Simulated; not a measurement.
# AlH₃− (doublet): correlated methods under varied settings at a displaced geometry (v2)

Aim: run AlH₃− (doublet) at one geometry under a spread of methods and options, and see what each costs and gives.

Method: the settings change from run to run; program: unnamed code, Gaussian basis.

20 further runs of the same task are left out: 3 for a known fault of the program, 5 that didn't finish, 12 set aside as unsound or not needed.

## (1) What is computed

The geometry is a PBE0/def2-TZVPD stationary point (not a proven minimum) with its atoms shifted at random (size 0.100 Å).

4 atoms, charge -1, spin multiplicity 2.

Atoms are counted from 1 here; the program's logs count them from 0.

Bond lengths: Al1–H2 1.488 Å, Al1–H3 1.666 Å, Al1–H4 1.715 Å. Angles: H2–Al1–H3 112.2°, H2–Al1–H4 109.2°, H3–Al1–H4 109.4°.

## (2) CCSD(T) on ROHF/def2-SVP

Input file in.yaml:

```yaml
crystal:
  periodic: [false, false, false]
  atoms:
    - {symbol: Al, position_ang: [0.008765, 0.003076, -0.052163]}
    - {symbol: H, position_ang: [1.402964, 0.024308, 0.467529]}
    - {symbol: H, position_ang: [-0.870491, 1.325270, 0.452230]}
    - {symbol: H, position_ang: [-0.767100, -1.431919, 0.476587]}
basis:
  gaussian: {orbitals: def2-SVP}
total_charge: -1
magnetization: {spin_polarized: false, initial_magnetization: 1}
correlation: {method: ccsd_t, electrons: outside_noble_gas}
scf: {lower_state_search: off}
output: {forces: true}
```

Started as:

```console
> dft run in.yaml --threads 1 --pin off --events-out ev --progress --plain --max-ram 2393MiB
```

Log (excerpt; [...] marks lines left out):

```text
Functional definition: HF
  name "HF"
  cite "Fock, Z. Phys. 61, 126 (1930) doi:10.1007/BF01340294"
  parent pbe
[...]
315 factors; integrals over basis functions are off by at most 1.1e-3 eV
[...]
mean field -6626.99041208 eV, -243.5374057085 hartree, gradient 3.5e-6 eV, S^2 0.750000; 0 other end points of the search recorded, 0 dependent functions left out
5 core orbitals not correlated: weight in the atoms' cores, before any rotation towards them, 1.000 or more for the frozen orbitals, at most 0.000 for the correlated occupied ones
reference -6626.99041208 eV, -243.5374057085 hartree; 4, 3 occupied and 24, 25 virtual orbitals, 315 factors
second order -2.22109289 eV of doubles, -0.01206316 eV of singles
cycle   1  -2.70924961 eV  change   -4.8e-1 eV  update   5.3e-2
[...]
cycle  10  -2.89673895 eV  change   -1.2e-6 eV  update   1.9e-6
perturbative correction -0.04198005 eV, -0.0015427382 hartree
[...]
Total energy: -6629.92913108 eV, -243.6454016397 hartree
Atom 0 at     0.008765     0.003076    -0.052163 Å, force    -2.456270    -0.443302    -0.336889 eV/Å
Atom 1 at     1.402964     0.024308     0.467529 Å, force     2.018680     0.092516     0.703399 eV/Å
Atom 2 at    -0.870491     1.325270     0.452230 Å, force     0.168253    -0.212824    -0.109580 eV/Å
Atom 3 at    -0.767100    -1.431919     0.476587 Å, force     0.269337     0.563610    -0.256930 eV/Å
Dipole moment:     0.116862     0.043362    -0.030112 e Å
Checks for a lower state left out: starts, cluster_reference, orbital_swaps, neighbouring_geometries, increment
```

Run time: 0.78 s. Hardware: 1 thread of Arm Neoverse V1, shared host.

From the report: correlation -2.9387 eV; T1 0.015; largest double amplitude 0.03.

## (3) CCSD(T) on ROHF/STO-3G

Edit in.yaml of step 2 so:

```diff
@@ -8,3 +8,3 @@
 basis:
-  gaussian: {orbitals: def2-SVP}
+  gaussian: {orbitals: STO-3G}
 total_charge: -1
@@ -12,3 +12,2 @@
 correlation: {method: ccsd_t, electrons: outside_noble_gas}
-scf: {lower_state_search: off}
 output: {forces: true}
```

The command is unchanged.

Log (excerpt; [...] marks lines left out):

```text
Functional definition: HF
  name "HF"
  cite "Fock, Z. Phys. 61, 126 (1930) doi:10.1007/BF01340294"
  parent pbe
[...]
128 factors; integrals over basis functions are off by at most 2.3e-5 eV
[...]
mean field -6543.06970067 eV, -240.4533764478 hartree, gradient 7.8e-7 eV, S^2 0.750000; 0 other end points of the search recorded, 0 dependent functions left out
[...]
5 core orbitals not correlated: weight in the atoms' cores, before any rotation towards them, 1.000 or more for the frozen orbitals, at most 0.000 for the correlated occupied ones
reference -6543.06970067 eV, -240.4533764478 hartree; 4, 3 occupied and 3, 4 virtual orbitals, 128 factors
second order -0.80256677 eV of doubles, -0.00071278 eV of singles
cycle   1  -1.05054113 eV  change   -2.5e-1 eV  update   4.5e-2
[...]
cycle   9  -1.19498832 eV  change   -2.0e-6 eV  update   1.8e-6
perturbative correction -0.00721199 eV, -0.0002650358 hartree
[...]
Total energy: -6544.27190098 eV, -240.4975564944 hartree
Atom 0 at     0.008765     0.003076    -0.052163 Å, force    -3.111014    -0.667238    -0.710749 eV/Å
Atom 1 at     1.402964     0.024308     0.467529 Å, force     1.066544     0.120724     0.995522 eV/Å
Atom 2 at    -0.870491     1.325270     0.452230 Å, force     1.015698    -1.402635    -0.015927 eV/Å
Atom 3 at    -0.767100    -1.431919     0.476587 Å, force     1.028772     1.949149    -0.268847 eV/Å
Dipole moment:     0.127619     0.047830    -0.325507 e Å
```

It took 0.21 s on 1 thread of Arm Neoverse V1, shared host.

From the report: correlation -1.2022 eV; T1 0.010; largest double amplitude 0.06.

## (4) CCSD on UHF/aug-cc-pVDZ

Edit in.yaml of step 3 so:

```diff
@@ -8,6 +8,6 @@
 basis:
-  gaussian: {orbitals: STO-3G}
+  gaussian: {orbitals: aug-cc-pVDZ}
 total_charge: -1
-magnetization: {spin_polarized: false, initial_magnetization: 1}
-correlation: {method: ccsd_t, electrons: outside_noble_gas}
-output: {forces: true}
+magnetization: {spin_polarized: true, initial_magnetization: 1}
+hamiltonian: {pseudopotentials: {relativity: scalar}}
+correlation: {method: ccsd, electrons: all}
```

The command is unchanged.

Log (excerpt; [...] marks lines left out):

```text
Functional definition: HF
  name "HF"
  cite "Fock, Z. Phys. 61, 126 (1930) doi:10.1007/BF01340294"
  parent pbe
[...]
522 factors; integrals over basis functions are off by at most 5.4e-4 eV
[...]
mean field -6640.03506345 eV, -244.0167878042 hartree, gradient 2.4e-6 eV, S^2 0.753234; 0 other end points of the search recorded, 0 dependent functions left out
reference -6640.03506345 eV, -244.0167878042 hartree; 9, 8 occupied and 45, 46 virtual orbitals, 522 factors
second order -2.68744043 eV of doubles, -0.00000000 eV of singles
cycle   1  -3.22278840 eV  change   -5.4e-1 eV  update   6.0e-2
[...]
cycle  10  -3.44008435 eV  change    5.7e-6 eV  update   1.5e-5
Total energy: -6643.47514779 eV, -244.1432085722 hartree
Relativity: scalar
```

Run time: 2.6 s. Hardware: 1 thread of Arm Neoverse V1, shared host.

From the report: ⟨S²⟩ of the determinant 0.753 (pure doublet: 0.75); correlation -3.4401 eV; T1 0.011; largest double amplitude 0.03.

## (5) CCSD on ROHF/6-31++G**

Input file in.yaml:

```yaml
crystal:
  periodic: [false, false, false]
  atoms:
    - {symbol: Al, position_ang: [0.008765, 0.003076, -0.052163]}
    - {symbol: H, position_ang: [1.402964, 0.024308, 0.467529]}
    - {symbol: H, position_ang: [-0.870491, 1.325270, 0.452230]}
    - {symbol: H, position_ang: [-0.767100, -1.431919, 0.476587]}
basis:
  gaussian: {orbitals: "6-31++G**"}
total_charge: -1
magnetization: {spin_polarized: false, initial_magnetization: 1}
correlation: {method: ccsd, electrons: outside_noble_gas}
```

The command is unchanged.

Log (excerpt; [...] marks lines left out):

```text
Functional definition: HF
  name "HF"
  cite "Fock, Z. Phys. 61, 126 (1930) doi:10.1007/BF01340294"
  parent pbe
[...]
351 factors; integrals over basis functions are off by at most 1.1e-3 eV
[...]
mean field -6628.89050520 eV, -243.6072328429 hartree, gradient 1.7e-6 eV, S^2 0.750000; 1 other end points of the search recorded, 0 dependent functions left out
determinant -6628.89050520 eV, -243.6072328429 hartree, with singles and doubles -6631.62874369 eV, -243.7078612513 hartree
determinant -6626.57783517 eV, -243.5222437866 hartree, with singles and doubles -6629.34958029 eV, -243.6241035411 hartree
5 core orbitals not correlated: weight in the atoms' cores, before any rotation towards them, 1.000 or more for the frozen orbitals, at most 0.000 for the correlated occupied ones
reference -6628.89050520 eV, -243.6072328429 hartree; 4, 3 occupied and 32, 33 virtual orbitals, 351 factors
second order -2.11938679 eV of doubles, -0.01102956 eV of singles
cycle   1  -2.71485320 eV  change   -1.2e-1 eV  update   2.0e-2
[...]
cycle   9  -2.72541939 eV  change    4.2e-7 eV  update   8.3e-6
Total energy: -6631.61592459 eV, -243.7073901581 hartree
```

Wall time 0.78 s (1 thread of Arm Neoverse V1, shared host).

From the report: correlation -2.7254 eV; T1 0.017; largest double amplitude 0.03.

## (6) CISD/cc-pVTZ

Edit in.yaml of step 5 so:

```diff
@@ -8,5 +8,6 @@
 basis:
-  gaussian: {orbitals: "6-31++G**"}
+  gaussian: {orbitals: cc-pVTZ, fitting: {mean_field: def2-universal-jkfit}, point_charges: [{charge: 0.50, position_ang: [5.320, 0.310, -0.090]}]}
 total_charge: -1
 magnetization: {spin_polarized: false, initial_magnetization: 1}
-correlation: {method: ccsd, electrons: outside_noble_gas}
+correlation: {active_space: {ras: {orbitals: [3, 1, 67], electrons: 7, max_holes: 2, max_particles: 2}, fixed_orbitals: true}}
+accuracy: high
```

Launched as before.

Log:

```text
Functional definition: HF
  name "HF"
  cite "Fock, Z. Phys. 61, 126 (1930) doi:10.1007/BF01340294"
  parent pbe
  exchange = exact_x
  correlation = 0
182 factors; integrals over basis functions are off by at most 1.2e0 eV
mean field evaluation 1: about -6630.0176 eV, gradient 1.0e1 eV
mean field evaluation 2: about -6630.7719 eV, gradient 2.9e0 eV
mean field evaluation 4: about -6630.8607 eV, gradient 1.7e-1 eV
mean field -6630.86124754 eV, -243.6796562879 hartree, gradient 9.9e-9 eV, S^2 0.750000; 0 other end points of the search recorded, 0 dependent functions left out
reference -6630.86124754 eV, -243.6796562879 hartree; 9, 8 occupied and 67, 68 virtual orbitals, 182 factors
state -6634.25558665 eV, -243.8043959493 hartree
Total energy: -6634.25558665 eV, -243.8043959493 hartree
```

Wall time 5.5 s (1 thread of Arm Neoverse V1, shared host); peak memory 0.29 GiB.

From the report: 108,611 determinants.

## (7) MP2 on ROHF/cc-pVDZ

Input file in.yaml:

```yaml
crystal:
  periodic: [false, false, false]
  atoms:
    - {symbol: Al, position_ang: [0.008765, 0.003076, -0.052163]}
    - {symbol: H, position_ang: [1.402964, 0.024308, 0.467529]}
    - {symbol: H, position_ang: [-0.870491, 1.325270, 0.452230]}
    - {symbol: H, position_ang: [-0.767100, -1.431919, 0.476587]}
basis:
  gaussian: {orbitals: cc-pVDZ, point_charges: [{charge: -1.00, position_ang: [6.342, -0.515, -0.027]}]}
total_charge: -1
magnetization: {spin_polarized: false, initial_magnetization: 1}
correlation: {method: mp2, electrons: outside_noble_gas}
accuracy: high
output: {forces: true}
```

The command is unchanged.

Log (excerpt; [...] marks lines left out):

```text
Functional definition: HF
  name "HF"
  cite "Fock, Z. Phys. 61, 126 (1930) doi:10.1007/BF01340294"
  parent pbe
[...]
694 factors; integrals over basis functions are off by at most 2.8e-9 eV
[...]
mean field -6626.87887084 eV, -243.5333066437 hartree, gradient 1.4e-8 eV, S^2 0.750000; 0 other end points of the search recorded, 0 dependent functions left out
[...]
5 core orbitals not correlated: weight in the atoms' cores, before any rotation towards them, 1.000 or more for the frozen orbitals, at most 0.000 for the correlated occupied ones
reference -6626.87887084 eV, -243.5333066437 hartree; 4, 3 occupied and 24, 25 virtual orbitals, 694 factors
second order -2.30076168 eV of doubles, -0.01426442 eV of singles
[...]
Total energy: -6629.19389694 eV, -243.6183822837 hartree
Atom 0 at     0.008765     0.003076    -0.052163 Å, force    -2.280986    -0.442697    -0.382362 eV/Å
Atom 1 at     1.402964     0.024308     0.467529 Å, force     1.837172     0.106044     0.633321 eV/Å
Atom 2 at    -0.870491     1.325270     0.452230 Å, force     0.001374    -0.100414    -0.042458 eV/Å
Atom 3 at    -0.767100    -1.431919     0.476587 Å, force     0.110960     0.463394    -0.200117 eV/Å
Dipole moment:     0.266244     0.032888    -0.026772 e Å
```

Run time: 0.72 s. Hardware: 1 thread of Arm Neoverse V1, shared host.

## (8) CCSD(T) on ROHF/def2-SVP

Input file in.yaml:

```yaml
crystal:
  periodic: [false, false, false]
  atoms:
    - {symbol: Al, position_ang: [0.008765, 0.003076, -0.052163]}
    - {symbol: H, position_ang: [1.402964, 0.024308, 0.467529]}
    - {symbol: H, position_ang: [-0.870491, 1.325270, 0.452230]}
    - {symbol: H, position_ang: [-0.767100, -1.431919, 0.476587]}
basis:
  gaussian: {orbitals: def2-SVP, point_charges: [{charge: 1.00, position_ang: [4.565, -0.334, -0.387]}]}
total_charge: -1
magnetization: {spin_polarized: false, initial_magnetization: 1}
correlation: {method: ccsd_t, electrons: all, diis_vectors: 4}
```

The command is unchanged.

Log (excerpt; [...] marks lines left out):

```text
Functional definition: HF
  name "HF"
  cite "Fock, Z. Phys. 61, 126 (1930) doi:10.1007/BF01340294"
  parent pbe
[...]
315 factors; integrals over basis functions are off by at most 1.1e-3 eV
[...]
mean field -6630.21019682 eV, -243.6557306154 hartree, gradient 3.6e-6 eV, S^2 0.750000; 0 other end points of the search recorded, 0 dependent functions left out
[...]
reference -6630.21019682 eV, -243.6557306154 hartree; 9, 8 occupied and 24, 25 virtual orbitals, 315 factors
second order -2.45459478 eV of doubles, -0.01194852 eV of singles
cycle   1  -2.93744105 eV  change   -4.7e-1 eV  update   5.3e-2
[...]
cycle   9  -3.12774811 eV  change    9.9e-6 eV  update   7.4e-6
perturbative correction -0.04934101 eV, -0.0018132486 hartree
Total energy: -6633.38728594 eV, -243.7724864870 hartree
```

Run time: 0.72 s. Hardware: 1 thread of Arm Neoverse V1, shared host.

From the report: correlation -3.1771 eV; T1 0.010; largest double amplitude 0.03.

## (9) BCCD(T) on UHF/aug-cc-pVDZ

Input file in.yaml:

```yaml
crystal:
  periodic: [false, false, false]
  atoms:
    - {symbol: Al, position_ang: [0.008765, 0.003076, -0.052163]}
    - {symbol: H, position_ang: [1.402964, 0.024308, 0.467529]}
    - {symbol: H, position_ang: [-0.870491, 1.325270, 0.452230]}
    - {symbol: H, position_ang: [-0.767100, -1.431919, 0.476587]}
basis:
  gaussian: {orbitals: aug-cc-pVDZ}
total_charge: -1
magnetization: {spin_polarized: true, initial_magnetization: 1}
correlation: {method: bccd_t, electrons: valence}
output: {forces: true}
```

The command is unchanged.

Log (excerpt; [...] marks lines left out):

```text
Functional definition: HF
  name "HF"
  cite "Fock, Z. Phys. 61, 126 (1930) doi:10.1007/BF01340294"
  parent pbe
[...]
522 factors; integrals over basis functions are off by at most 5.4e-4 eV
[...]
mean field -6629.30250769 eV, -243.6223736551 hartree, gradient 2.4e-6 eV, S^2 0.753229; 1 other end points of the search recorded, 0 dependent functions left out
determinant -6629.30250769 eV, -243.6223736551 hartree, with singles and doubles -6632.55585786 eV, -243.7419320685 hartree
determinant -6627.71689168 eV, -243.5641033412 hartree, with singles and doubles -6630.77657557 eV, -243.6765446504 hartree
5 core orbitals not correlated: weight in the atoms' cores, before any rotation towards them, 1.000 or more for the frozen orbitals, at most 0.000 for the correlated occupied ones
reference -6629.30250769 eV, -243.6223736551 hartree; 4, 3 occupied and 45, 46 virtual orbitals, 522 factors
second order -2.47693327 eV of doubles, -0.00000000 eV of singles
cycle   1  -3.22545580 eV  change   -1.2e-1 eV  update   2.2e-2
[...]
cycle  13  -3.23170877 eV  change    3.6e-8 eV  update   4.8e-7
perturbative correction -0.06497944 eV, -0.0023879503 hartree
[...]
Total energy: -6632.59919590 eV, -243.7435247121 hartree
Atom 0 at     0.008765     0.003076    -0.052163 Å, force    -2.374399    -0.417481    -0.257900 eV/Å
Atom 1 at     1.402964     0.024308     0.467529 Å, force     2.092171     0.088316     0.654801 eV/Å
Atom 2 at    -0.870491     1.325270     0.452230 Å, force     0.086566    -0.100207    -0.130956 eV/Å
Atom 3 at    -0.767100    -1.431919     0.476587 Å, force     0.195663     0.429371    -0.265945 eV/Å
Dipole moment:     0.115349     0.044091     0.179004 e Å
```

Run time: 5.5 s. Hardware: 1 thread of Arm Neoverse V1, shared host; peak memory 0.27 GiB.

From the report: ⟨S²⟩ of the determinant 0.753 (pure doublet: 0.75); correlation -3.2967 eV; largest double amplitude 0.03.

## (10) BCCD/aug-cc-pVDZ

Edit in.yaml of step 9 so:

```diff
@@ -10,4 +10,6 @@
 total_charge: -1
-magnetization: {spin_polarized: true, initial_magnetization: 1}
-correlation: {method: bccd_t, electrons: valence}
+magnetization: {spin_polarized: false, initial_magnetization: 1}
+hamiltonian: {xc: {name: PBE0}}
+correlation: {method: bccd, electrons: valence}
+accuracy: high
 output: {forces: true}
```

Launched as before.

Log (excerpt; [...] marks lines left out):

```text
Functional definition: PBE0
  name "PBE0"
  cite "Adamo & Barone, J. Chem. Phys. 110, 6158 (1999) doi:10.1063/1.478522"
  cite "Perdew, Burke & Ernzerhof, Phys. Rev. Lett. 77, 3865 (1996) doi:10.1103/PhysRevLett.77.3865"
  parent pbe
[...]
1070 factors; integrals over basis functions are off by at most 3.4e-9 eV
[...]
mean field -6641.70435826 eV, -244.0781332570 hartree, gradient 7.7e-8 eV, S^2 0.750000; 0 other end points of the search recorded, 0 dependent functions left out
[...]
5 core orbitals not correlated: weight in the atoms' cores, before any rotation towards them, 1.000 or more for the frozen orbitals, at most 0.000 for the correlated occupied ones
reference -6629.09027836 eV, -243.6145743711 hartree; 4, 3 occupied and 45, 46 virtual orbitals, 1070 factors
second order -2.59491507 eV of doubles, -0.11540673 eV of singles
cycle   1  -3.22278993 eV  change   -5.1e-1 eV  update   5.4e-2
[...]
cycle  24  -3.40551823 eV  change  -6.3e-11 eV  update  4.6e-10
[...]
Total energy: -6632.49579659 eV, -243.7397248577 hartree
Atom 0 at     0.008765     0.003076    -0.052163 Å, force    -2.375845    -0.418549    -0.253407 eV/Å
Atom 1 at     1.402964     0.024308     0.467529 Å, force     2.086044     0.088814     0.653459 eV/Å
Atom 2 at    -0.870491     1.325270     0.452230 Å, force     0.090881    -0.106478    -0.132327 eV/Å
Atom 3 at    -0.767100    -1.431919     0.476587 Å, force     0.198920     0.436213    -0.267725 eV/Å
Dipole moment:     0.116187     0.044466     0.183398 e Å
```

Run time: 22 s. Hardware: 1 thread of Arm Neoverse V1, shared host; peak memory 0.43 GiB.

From the report: correlation -3.4055 eV; largest double amplitude 0.03.

## (11) The runs in one table

Where basis and cores are those of an earlier UCCSDT(Q)/aug-cc-pVDZ run (-6632.6202 eV), and the state is the same kind, the miss against it is given.

| level | correlated | functions | energy (eV) | from UCCSDT(Q) (meV) | time |
| --- | --- | --- | --- | --- | --- |
| CCSD(T) on ROHF/def2-SVP | outside noble gas | 33 | -6629.9291 |  | 0.78 s |
| CCSD(T) on ROHF/STO-3G | outside noble gas | 12 | -6544.2719 |  | 0.21 s |
| CCSD on UHF/aug-cc-pVDZ (relativity set) | all | 54 | -6643.4751 |  | 2.6 s |
| CCSD on ROHF/6-31++G** | outside noble gas | 41 | -6631.6159 |  | 0.78 s |
| CISD/cc-pVTZ (beside a point charge) | outside noble gas | 76 | -6634.2556 |  | 5.5 s |
| MP2 on ROHF/cc-pVDZ (beside a point charge) | outside noble gas | 33 | -6629.1939 |  | 0.72 s |
| CCSD(T) on ROHF/def2-SVP (beside a point charge) | all | 33 | -6633.3873 |  | 0.72 s |
| BCCD(T) on UHF/aug-cc-pVDZ | valence | 54 | -6632.5992 | 21.0 | 5.5 s |
| BCCD/aug-cc-pVDZ (on PBE0 orbitals) | valence | 54 | -6632.4958 | 124.4 | 22 s |

## (12) What came out

| quantity | value |
| --- | --- |
| runs | 9 |
| quickest | CCSD(T) on ROHF/STO-3G, 0.21 s |
| slowest | BCCD/aug-cc-pVDZ (on PBE0 orbitals), 22 s |

**Reading.** Total energies in different bases, with other cores or another treatment of relativity can't be set against each other. BCCD/aug-cc-pVDZ (on PBE0 orbitals) took 103 times as long as CCSD(T) on ROHF/STO-3G; the jobs differ in more than the method. Among the correlated runs with a miss given, it spans +21 to +124 meV. Cores frozen from Kohn-Sham orbitals shift the total energy.
